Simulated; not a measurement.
# SiNH3 (triplet): correlated methods under varied settings at distance N1–H4 along a hydrogen transfer = 1.714 Å

Aim: run SiNH3 (triplet) at one geometry under a spread of methods and options, and see what each costs and gives.

The runs use an electronic-structure code, Gaussian basis; the settings change from run to run.

7 further runs of the same task are left out: 6 that didn't finish, 1 set aside as unsound or not needed.

## 1. The system

The geometry derives from fragments relaxed apart (PBE0/def2-TZVP) and kept rigid, so it is no stationary point. A hydrogen atom is moved between rigid fragments.

5 atoms, charge 0, spin multiplicity 3.

Atoms are counted from 1 here; the program's logs count them from 0.

Bond lengths: N1–H2 1.012 Å, N1–H3 1.012 Å, H4–Si5 1.440 Å. Angles: H2–N1–H3 107.1°.

## 2. HF/cc-pVDZ

The input, in.yaml:

```yaml
crystal:
  periodic: [false, false, false]
  atoms:
    - {symbol: N, position_ang: [-1.988429, -0.012635, -0.019666]}
    - {symbol: H, position_ang: [-2.285709, 0.955198, -0.019665]}
    - {symbol: H, position_ang: [-2.285708, -0.414935, 0.860594]}
    - {symbol: H, position_ang: [-0.274429, -0.012635, -0.019666]}
    - {symbol: Si, position_ang: [1.165571, -0.012634, -0.019666]}
basis:
  gaussian: {orbitals: cc-pVDZ}
magnetization: {spin_polarized: true, initial_magnetization: 2}
hamiltonian: {xc: hf}
scf: {lower_state_search: full}
output: {forces: true, orbitals: {seedname: orbitals}}
```

Started as:

```bash
dft run in.yaml --threads 1 --pin off --events-out ev --progress --plain --max-ram 2393MiB
```

Output:

```text
Functional definition: HF
  name "HF"
  cite "Fock, Z. Phys. 61, 126 (1930) doi:10.1007/BF01340294"
  parent pbe
  exchange = exact_x
  correlation = 0
453 factors; integrals over basis functions are off by at most 1.6e-3 eV
mean field evaluation 1: about -9382.2536 eV, gradient 2.4e1 eV
mean field evaluation 2: about -9382.2543 eV, gradient 2.4e1 eV
mean field evaluation 4: about -9386.5099 eV, gradient 4.3e0 eV
mean field evaluation 8: about -9387.1203 eV, gradient 3.6e-1 eV
mean field evaluation 16: about -9387.1284 eV, gradient 7.3e-2 eV
mean field evaluation 32: about -9387.1339 eV, gradient 7.7e-2 eV
mean field evaluation 64: about -9386.8412 eV, gradient 1.9e0 eV
mean field evaluation 96: about -9387.1196 eV, gradient 9.4e-2 eV
mean field evaluation 128: about -9387.1035 eV, gradient 2.5e-6 eV
mean field evaluation 160: about -9385.1602 eV, gradient 1.1e0 eV
mean field evaluation 192: about -9383.8588 eV, gradient 1.1e0 eV
mean field evaluation 224: about -9385.5904 eV, gradient 3.9e-1 eV
mean field evaluation 256: about -9387.1286 eV, gradient 7.3e-2 eV
mean field evaluation 288: about -9386.5873 eV, gradient 6.4e-1 eV
mean field evaluation 320: about -9387.1035 eV, gradient 1.1e-2 eV
mean field evaluation 352: about -9387.0969 eV, gradient 2.7e-1 eV
mean field evaluation 384: about -9387.1325 eV, gradient 8.8e-2 eV
mean field -9387.14792502 eV, -344.9713234071 hartree, gradient 4.8e-6 eV, S^2 2.167228; 13 other end points of the search recorded, 0 dependent functions left out
the calculation of the forces begins
reference -9387.14792502 eV, -344.9713234071 hartree; 13, 11 occupied and 34, 36 virtual orbitals, 453 factors
Total energy: -9387.14792502 eV, -344.9713234071 hartree
Atom 0 at    -1.988429    -0.012635    -0.019666 Å, force    -1.581850    -0.521673    -0.811989 eV/Å
Atom 1 at    -2.285709     0.955198    -0.019665 Å, force     0.066493     0.260414     0.321727 eV/Å
Atom 2 at    -2.285708    -0.414935     0.860594 Å, force     0.066493     0.184369     0.370583 eV/Å
Atom 3 at    -0.274429    -0.012635    -0.019666 Å, force    -0.767940     0.050470     0.078557 eV/Å
Atom 4 at     1.165571    -0.012634    -0.019666 Å, force     2.216803     0.026419     0.041120 eV/Å
Dipole moment:    -0.371702     0.178338     0.277586 e Å
```

Wall time 2.5 s (1 thread of Arm Neoverse V2, shared host).

From the report: ⟨S²⟩ of the determinant 2.167 (pure triplet: 2.00).

## 3. CCSD on ROHF/cc-pVDZ

in.yaml, as its differences from that of step 2:

```diff
@@ -10,5 +10,3 @@
   gaussian: {orbitals: cc-pVDZ}
-magnetization: {spin_polarized: true, initial_magnetization: 2}
-hamiltonian: {xc: hf}
-scf: {lower_state_search: full}
-output: {forces: true, orbitals: {seedname: orbitals}}
+magnetization: {spin_polarized: false, initial_magnetization: 2}
+correlation: {method: ccsd, electrons: valence}
```

The command is unchanged.

Output:

```text
Functional definition: HF
  name "HF"
  cite "Fock, Z. Phys. 61, 126 (1930) doi:10.1007/BF01340294"
  parent pbe
  exchange = exact_x
  correlation = 0
453 factors; integrals over basis functions are off by at most 1.6e-3 eV
mean field evaluation 1: about -9381.5343 eV, gradient 3.3e1 eV
mean field evaluation 2: about -9381.5349 eV, gradient 3.3e1 eV
mean field evaluation 4: about -9385.8927 eV, gradient 4.0e0 eV
mean field evaluation 8: about -9386.8774 eV, gradient 7.2e-1 eV
mean field evaluation 16: about -9386.8890 eV, gradient 1.6e-6 eV
mean field evaluation 32: about -9386.8890 eV, gradient 1.8e-3 eV
mean field evaluation 64: about -9386.8645 eV, gradient 3.5e-4 eV
mean field evaluation 96: about -9386.8890 eV, gradient 1.8e-2 eV
mean field evaluation 128: about -9384.8325 eV, gradient 1.1e1 eV
mean field evaluation 160: about -9374.6707 eV, gradient 3.1e1 eV
mean field evaluation 192: about -9377.7656 eV, gradient 8.9e-1 eV
mean field evaluation 224: about -9384.4073 eV, gradient 7.4e0 eV
mean field evaluation 256: about -9383.4193 eV, gradient 4.3e0 eV
mean field evaluation 288: about -9379.2379 eV, gradient 3.1e1 eV
mean field evaluation 320: about -9383.5974 eV, gradient 3.7e0 eV
mean field evaluation 352: about -9381.6516 eV, gradient 1.8e1 eV
mean field evaluation 384: about -9380.2721 eV, gradient 1.4e0 eV
mean field evaluation 416: about -9376.1564 eV, gradient 2.4e1 eV
mean field evaluation 448: about -9377.8270 eV, gradient 5.8e-3 eV
mean field evaluation 480: about -9384.6238 eV, gradient 8.2e-1 eV
mean field evaluation 512: about -9383.4921 eV, gradient 6.0e-1 eV
mean field -9386.88895564 eV, -344.9618064580 hartree, gradient 1.6e-6 eV, S^2 2.000000; 16 other end points of the search recorded, 0 dependent functions left out
mean field evaluation 544: about -9387.1279 eV, gradient 2.4e-1 eV
mean field evaluation 576: about -9387.1479 eV, gradient 5.7e-2 eV
mean field evaluation 608: about -9387.1038 eV, gradient 1.0e-1 eV
mean field evaluation 640: about -9383.4283 eV, gradient 3.5e0 eV
determinant -9386.88895564 eV, -344.9618064580 hartree, with singles and doubles -9394.21565188 eV, -345.2310575787 hartree
determinant -9386.86451075 eV, -344.9609081249 hartree, with singles and doubles -9394.18687360 eV, -345.2299999961 hartree
determinant -9384.64246855 eV, -344.8792495803 hartree, with singles and doubles -9391.94111976 eV, -345.1474700648 hartree
determinant -9384.63184052 eV, -344.8788590071 hartree, with singles and doubles -9391.92806404 eV, -345.1469902761 hartree
determinant -9384.27617282 eV, -344.8657884603 hartree, with singles and doubles -9392.95600745 eV, -345.1847664995 hartree
determinant -9383.51532006 eV, -344.8378276372 hartree, with singles and doubles -9390.92586322 eV, -345.1101600752 hartree
determinant -9383.48893773 eV, -344.8368581043 hartree, with singles and doubles -9390.84637621 eV, -345.1072389815 hartree
determinant -9386.88895564 eV, -344.9618064580 hartree, with singles and doubles -9394.21853660 eV, -345.2311635901 hartree
determinant -9386.86451075 eV, -344.9609081249 hartree, with singles and doubles -9394.18863967 eV, -345.2300648982 hartree
6 core orbitals not correlated: weight in the atoms' cores, before any rotation towards them, 1.000 or more for the frozen orbitals, at most 0.000 for the correlated occupied ones
reference -9386.88895564 eV, -344.9618064580 hartree; 7, 5 occupied and 34, 36 virtual orbitals, 453 factors
second order -6.03214604 eV of doubles, -0.14482859 eV of singles
cycle   1  -7.32958454 eV  change   -3.6e-6 eV  update   4.0e-6
Total energy: -9394.21854018 eV, -345.2311637216 hartree
```

It took 8 s on 1 thread of Arm Neoverse V2, shared host.

From the report: correlation -7.3296 eV; T1 0.029; largest double amplitude 0.07.

## 4. CCSDT(Q)/B on UHF/6-31G

in.yaml, as its differences from that of step 3:

```diff
@@ -9,4 +9,5 @@
 basis:
-  gaussian: {orbitals: cc-pVDZ}
-magnetization: {spin_polarized: false, initial_magnetization: 2}
-correlation: {method: ccsd, electrons: valence}
+  gaussian: {orbitals: 6-31G}
+magnetization: {spin_polarized: true, initial_magnetization: 2}
+correlation: {method: ccsdt_q_b, electrons: outside_noble_gas}
+scf: {lower_state_search: full}
```

The command is unchanged.

Output:

```text
Functional definition: HF
  name "HF"
  cite "Fock, Z. Phys. 61, 126 (1930) doi:10.1007/BF01340294"
  parent pbe
  exchange = exact_x
  correlation = 0
612 factors; integrals over basis functions are off by at most 7.8e-8 eV
mean field evaluation 1: about -9381.1325 eV, gradient 2.3e1 eV
mean field evaluation 2: about -9381.1334 eV, gradient 2.3e1 eV
mean field evaluation 4: about -9384.7924 eV, gradient 3.7e0 eV
mean field evaluation 8: about -9385.2770 eV, gradient 3.0e-1 eV
mean field evaluation 16: about -9381.1343 eV, gradient 2.3e1 eV
mean field evaluation 32: about -9385.2875 eV, gradient 6.0e-3 eV
mean field evaluation 64: about -9385.2612 eV, gradient 1.1e-1 eV
mean field evaluation 96: about -9385.2590 eV, gradient 1.3e-2 eV
mean field evaluation 128: about -9345.2586 eV, gradient 3.7e1 eV
mean field evaluation 160: about -9385.2875 eV, gradient 2.5e-6 eV
mean field evaluation 192: about -9277.3889 eV, gradient 5.1e1 eV
mean field evaluation 224: about -9385.2875 eV, gradient 2.0e-6 eV
mean field evaluation 256: about -9383.6401 eV, gradient 3.7e0 eV
mean field evaluation 288: about -9383.7963 eV, gradient 5.8e-1 eV
mean field evaluation 320: about -9383.1811 eV, gradient 5.6e-1 eV
mean field evaluation 352: about -9383.2234 eV, gradient 5.4e-3 eV
mean field evaluation 384: about -9383.2487 eV, gradient 8.5e-2 eV
mean field evaluation 416: about -9382.1655 eV, gradient 8.5e-3 eV
mean field evaluation 448: about -9383.2148 eV, gradient 1.6e-1 eV
mean field evaluation 480: about -9378.8446 eV, gradient 1.4e1 eV
mean field evaluation 512: about -9382.1840 eV, gradient 1.6e-1 eV
mean field evaluation 544: about -9382.7770 eV, gradient 1.6e-1 eV
mean field evaluation 576: about -9383.8328 eV, gradient 1.0e0 eV
mean field evaluation 608: about -9381.6069 eV, gradient 1.4e0 eV
mean field evaluation 640: about -9380.3483 eV, gradient 8.5e-1 eV
mean field evaluation 672: about -9382.7625 eV, gradient 4.6e0 eV
mean field evaluation 704: about -9384.1124 eV, gradient 2.1e0 eV
mean field evaluation 736: about -9383.5885 eV, gradient 3.3e0 eV
mean field evaluation 768: about -9383.1033 eV, gradient 1.7e0 eV
mean field evaluation 800: about -9381.6402 eV, gradient 3.9e0 eV
mean field evaluation 832: about -9383.2786 eV, gradient 5.8e-2 eV
mean field evaluation 864: about -9382.1681 eV, gradient 3.8e-1 eV
mean field evaluation 896: about -9383.2469 eV, gradient 6.4e-4 eV
mean field -9385.28749636 eV, -344.9029539150 hartree, gradient 6.9e-6 eV, S^2 2.042244; 29 other end points of the search recorded, 0 dependent functions left out
determinant -9385.28749636 eV, -344.9029539150 hartree, with singles and doubles -9389.35423883 eV, -345.0524039443 hartree
determinant -9385.25900806 eV, -344.9019069891 hartree, with singles and doubles -9389.32188891 eV, -345.0512151066 hartree
determinant -9384.91480310 eV, -344.8892576900 hartree, with singles and doubles -9388.69233143 eV, -345.0280792960 hartree
determinant -9383.75583134 eV, -344.8466662636 hartree, with singles and doubles -9388.08450802 eV, -345.0057421974 hartree
determinant -9383.27934417 eV, -344.8291556829 hartree, with singles and doubles -9387.26883947 eV, -344.9757669311 hartree
determinant -9383.24688228 eV, -344.8279627306 hartree, with singles and doubles -9387.26023703 eV, -344.9754507975 hartree
determinant -9383.22336870 eV, -344.8270986224 hartree, with singles and doubles -9387.19789765 eV, -344.9731598673 hartree
determinant -9383.21768570 eV, -344.8268897762 hartree, with singles and doubles -9387.77303753 eV, -344.9942958681 hartree
determinant -9383.10412096 eV, -344.8227163491 hartree, with singles and doubles -9388.77936105 eV, -345.0312775755 hartree
determinant -9383.04213477 eV, -344.8204383985 hartree, with singles and doubles -9386.81421589 eV, -344.9590598229 hartree
determinant -9382.77635170 eV, -344.8106710508 hartree, with singles and doubles -9388.44891913 eV, -345.0191340589 hartree
determinant -9382.18686611 eV, -344.7890078550 hartree, with singles and doubles -9386.15556911 eV, -344.9348549999 hartree
determinant -9382.16552190 eV, -344.7882234698 hartree, with singles and doubles -9386.11512446 eV, -344.9333686867 hartree
determinant -9385.28749636 eV, -344.9029539150 hartree, with singles and doubles -9389.35957123 eV, -345.0525999062 hartree
determinant -9385.25900806 eV, -344.9019069891 hartree, with singles and doubles -9389.32410431 eV, -345.0512965208 hartree
6 core orbitals not correlated: weight in the atoms' cores, before any rotation towards them, 1.000 or more for the frozen orbitals, at most 0.000 for the correlated occupied ones
reference -9385.28749636 eV, -344.9029539150 hartree; 7, 5 occupied and 15, 17 virtual orbitals, 612 factors
second order -3.26430480 eV of doubles, -0.00000000 eV of singles
cycle   1  -3.73551406 eV  change   -4.7e-1 eV  update   7.3e-2
cycle   2  -4.04059665 eV  change   -3.1e-1 eV  update   3.4e-2
cycle   3  -4.11468028 eV  change   -7.4e-2 eV  update   2.1e-2
cycle   4  -4.12321498 eV  change   -8.5e-3 eV  update   1.2e-2
cycle   5  -4.12991324 eV  change   -6.7e-3 eV  update   7.9e-3
cycle   6  -4.13675462 eV  change   -6.8e-3 eV  update   5.2e-3
cycle   7  -4.13862823 eV  change   -1.9e-3 eV  update   3.6e-3
cycle   8  -4.13945265 eV  change   -8.2e-4 eV  update   2.7e-3
cycle   9  -4.14090230 eV  change   -1.4e-3 eV  update   2.0e-3
cycle  10  -4.14080851 eV  change    9.4e-5 eV  update   1.7e-3
cycle  11  -4.14145061 eV  change   -6.4e-4 eV  update   1.4e-3
cycle  12  -4.14189860 eV  change   -4.5e-4 eV  update   1.2e-3
cycle  13  -4.14211850 eV  change   -2.2e-4 eV  update   1.0e-3
cycle  14  -4.14279512 eV  change   -6.8e-4 eV  update   8.9e-4
cycle  15  -4.14325558 eV  change   -4.6e-4 eV  update   7.2e-4
cycle  16  -4.14360374 eV  change   -3.5e-4 eV  update   5.7e-4
cycle  17  -4.14372335 eV  change   -1.2e-4 eV  update   4.4e-4
cycle  18  -4.14377393 eV  change   -5.1e-5 eV  update   3.6e-4
cycle  19  -4.14389398 eV  change   -1.2e-4 eV  update   3.0e-4
cycle  20  -4.14402290 eV  change   -1.3e-4 eV  update   2.5e-4
cycle  21  -4.14411078 eV  change   -8.8e-5 eV  update   1.9e-4
cycle  22  -4.14411309 eV  change   -2.3e-6 eV  update   1.4e-4
cycle  23  -4.14408688 eV  change    2.6e-5 eV  update   1.0e-4
cycle  24  -4.14407038 eV  change    1.7e-5 eV  update   7.7e-5
cycle  25  -4.14407638 eV  change   -6.0e-6 eV  update   6.3e-5
cycle  26  -4.14409330 eV  change   -1.7e-5 eV  update   5.1e-5
cycle  27  -4.14410568 eV  change   -1.2e-5 eV  update   4.1e-5
cycle  28  -4.14411639 eV  change   -1.1e-5 eV  update   3.6e-5
cycle  29  -4.14412150 eV  change   -5.1e-6 eV  update   3.1e-5
cycle  30  -4.14412586 eV  change   -4.4e-6 eV  update   2.9e-5
cycle  31  -4.14413375 eV  change   -7.9e-6 eV  update   2.6e-5
cycle  32  -4.14415085 eV  change   -1.7e-5 eV  update   2.4e-5
cycle  33  -4.14416561 eV  change   -1.5e-5 eV  update   2.2e-5
cycle  34  -4.14417408 eV  change   -8.5e-6 eV  update   2.0e-5
cycle  35  -4.14417667 eV  change   -2.6e-6 eV  update   1.9e-5
cycle  36  -4.14417581 eV  change    8.6e-7 eV  update   1.6e-5
cycle  37  -4.14417593 eV  change   -1.1e-7 eV  update   1.4e-5
cycle  38  -4.14417759 eV  change   -1.7e-6 eV  update   1.1e-5
cycle  39  -4.14417937 eV  change   -1.8e-6 eV  update   7.9e-6
cycle  40  -4.14418082 eV  change   -1.4e-6 eV  update   5.9e-6
cycle  41  -4.14418143 eV  change   -6.2e-7 eV  update   4.7e-6
cycle  42  -4.14418212 eV  change   -6.8e-7 eV  update   3.7e-6
cycle  43  -4.14418325 eV  change   -1.1e-6 eV  update   3.0e-6
cycle  44  -4.14418444 eV  change   -1.2e-6 eV  update   3.1e-6
cycle  45  -4.14418507 eV  change   -6.3e-7 eV  update   2.4e-6
cycle  46  -4.14418553 eV  change   -4.6e-7 eV  update   2.0e-6
cycle  47  -4.14418597 eV  change   -4.4e-7 eV  update   1.7e-6
cycle  48  -4.14418635 eV  change   -3.8e-7 eV  update   1.4e-6
cycle  49  -4.14418672 eV  change   -3.7e-7 eV  update   1.3e-6
cycle  50  -4.14418699 eV  change   -2.7e-7 eV  update   1.0e-6
cycle  51  -4.14418726 eV  change   -2.7e-7 eV  update   9.2e-7
cycle  52  -4.14418753 eV  change   -2.7e-7 eV  update   8.3e-7
perturbative correction -0.00723430 eV, -0.0002658557 hartree
Total energy: -9389.43891819 eV, -345.0555158533 hartree
```

Run time: 11 s. Hardware: 1 thread of Arm Neoverse V2, shared host.

From the report: ⟨S²⟩ of the determinant 2.042 (pure triplet: 2.00); correlation -4.1514 eV; T1 0.028; largest double amplitude 0.07.

(Continued in part 2 of 2.)
